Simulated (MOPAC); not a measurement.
Input for MOPAC: PM7 on CH4O (SMILES CO).

```
PM7 1SCF PRECISE CHARGE=0 THREADS=1
CH4O

C      0.38733270 1    -0.58090090 1     0.42494774 1
O      0.26263912 1     0.75478116 1     0.90939438 1
H     -0.26976574 1    -0.76405044 1    -0.43107691 1
H      0.09220578 1    -1.23806904 1     1.24027692 1
H      1.41819412 1    -0.81699190 1     0.14291592 1
H      0.53956317 1     1.36427123 1     0.21838249 1
```

The log:

```
*******************************************************************************
 **                                                                           **
 **                              MOPAC v23.2.5                                **
 **                                                                           **
 *******************************************************************************
 ** MOPAC's Digital Object Identifier: https://doi.org/10.5281/zenodo.6511958 **
 **                                                                           **
 ** Please cite the open-source release paper for use of this MOPAC version:  **
 ** J. E. Moussa and J. J. P. Stewart (2026)                                  **
 ** MOPAC: An open-source semiempirical molecular orbital program             **
 ** J. Open Source Softw., 11(119), 8025, https://doi.org/10.21105/joss.08025 **
 *******************************************************************************

                              PM7 CALCULATION RESULTS

 *******************************************************************************
 *  PM7        - The PM7 Hamiltonian to be used
 *
 *
 *
 *                 CHARGE ON SYSTEM = 0
 *
 *
 *
 *  PRECISE    - TIGHTER CRITERIA TO BE USED
 *  1SCF       - DO 1 SCF AND THEN STOP
 *  THREADS=1  - MULTI-THREADING NOT USED
 *  T=         - A TIME OF 172800.0 SECONDS REQUESTED
 *  DUMP=N     - RESTART FILE WRITTEN EVERY 7200.0 SECONDS REQUESTED
 *******************************************************************************
PM7 1SCF PRECISE CHARGE=0 THREADS=1
 CH4O

   ATOM   CHEMICAL          X               Y               Z
  NUMBER   SYMBOL      (ANGSTROMS)     (ANGSTROMS)     (ANGSTROMS)

     1       C          0.38733270  *  -0.58090090  *   0.42494774  *
     2       O          0.26263912  *   0.75478116  *   0.90939438  *
     3       H         -0.26976574  *  -0.76405044  *  -0.43107691  *
     4       H          0.09220578  *  -1.23806904  *   1.24027692  *
     5       H          1.41819412  *  -0.81699190  *   0.14291592  *
     6       H          0.53956317  *   1.36427123  *   0.21838249  *



          CARTESIAN COORDINATES

    NO.       ATOM           X           Y           Z

     1         C          0.3873     -0.5809      0.4249
     2         O          0.2626      0.7548      0.9094
     3         H         -0.2698     -0.7641     -0.4311
     4         H          0.0922     -1.2381      1.2403
     5         H          1.4182     -0.8170      0.1429
     6         H          0.5396      1.3643      0.2184

 General Reference for PM7:
 "Optimization of Parameters for Semiempirical Methods VI: More Modifications to the
 NDDO Approximations and Re-optimization of Parameters", J. J. P. Stewart, J. Mol. Mod., 1:32, 19 (2013)
 https://link.springer.com/article/10.1007/s00894-012-1667-x

           Empirical Formula: C H4 O  =     6 atoms



      MOLECULAR POINT GROUP   :   Cs


      RHF CALCULATION, NO. OF DOUBLY OCCUPIED LEVELS = 7


 -------------------------------------------------------------------------------
 PM7 1SCF PRECISE CHARGE=0 THREADS=1
 CH4O



     1SCF WAS SPECIFIED, SO BFGS WAS NOT USED
     SCF FIELD WAS ACHIEVED


                              PM7 CALCULATION
                                                       MOPAC v23.2.5 Linux




          FINAL HEAT OF FORMATION =        -48.39948 KCAL/MOL =    -202.50344 KJ/MOL


          COSMO AREA              =         66.45 SQUARE ANGSTROMS
          COSMO VOLUME            =         47.64 CUBIC ANGSTROMS

          IONIZATION POTENTIAL    =         10.757345 EV
          HOMO LUMO ENERGIES (EV) =        -10.757  2.848
          NO. OF FILLED LEVELS    =          7
          MOLECULAR WEIGHT        =         32.0420         POINT GROUP:  Cs

          MOLECULAR DIMENSIONS (Angstroms)

            Atom       Atom       Distance
            H     6    H     4     2.83136
            O     2    H     5     1.84992
            H     3    O     2     1.55855


          SCF CALCULATIONS        =          1





   ATOM   CHEMICAL          X               Y               Z
  NUMBER   SYMBOL      (ANGSTROMS)     (ANGSTROMS)     (ANGSTROMS)

     1       C          0.38733270  *  -0.58090090  *   0.42494774  *
     2       O          0.26263912  *   0.75478116  *   0.90939438  *
     3       H         -0.26976574  *  -0.76405044  *  -0.43107691  *
     4       H          0.09220578  *  -1.23806904  *   1.24027692  *
     5       H          1.41819412  *  -0.81699190  *   0.14291592  *
     6       H          0.53956317  *   1.36427123  *   0.21838249  *

                             CARTESIAN COORDINATES

   1    C        0.387332700    -0.580900900     0.424947740
   2    O        0.262639120     0.754781160     0.909394380
   3    H       -0.269765740    -0.764050440    -0.431076910
   4    H        0.092205780    -1.238069040     1.240276920
   5    H        1.418194120    -0.816991900     0.142915920
   6    H        0.539563170     1.364271230     0.218382490


           Empirical Formula: C H4 O  =     6 atoms



      MOLECULAR POINT GROUP   :   Cs


                  EIGENVALUES
 -29.39871 -24.22163 -17.37005 -15.09258 -14.77400 -12.45258 -10.75735   2.84810
   5.28961   5.37527   5.89693   6.30450


              NET ATOMIC CHARGES AND DIPOLE CONTRIBUTIONS

  ATOM NO.   TYPE          CHARGE      No. of ELECS.   s-Pop       p-Pop
    1          C          -0.164806        4.1648     1.07274     3.09206
    2          O          -0.513994        6.5140     1.85165     4.66234
    3          H           0.117094        0.8829     0.88291
    4          H           0.143716        0.8563     0.85628
    5          H           0.116437        0.8836     0.88356
    6          H           0.301552        0.6984     0.69845
 DIPOLE           X         Y         Z       TOTAL
 POINT-CHG.     0.532    -1.169    -1.572     2.029
 HYBRID         0.068     0.322    -0.146     0.360
 SUM            0.600    -0.847    -1.718     2.007


          ATOMIC ORBITAL ELECTRON POPULATIONS

     Atom    s        px        py        pz
    1  C   1.07274   1.12996   0.84391   1.11820
    2  O   1.85165   1.91940   1.25770   1.48525
    3  H   0.88291
    4  H   0.85628
    5  H   0.88356
    6  H   0.69845

 **********************
 *                    *
 * JOB ENDED NORMALLY *
 *                    *
 **********************




 == MOPAC DONE ==
```

The run finished.

Cost: very roughly 0.020 core-seconds.
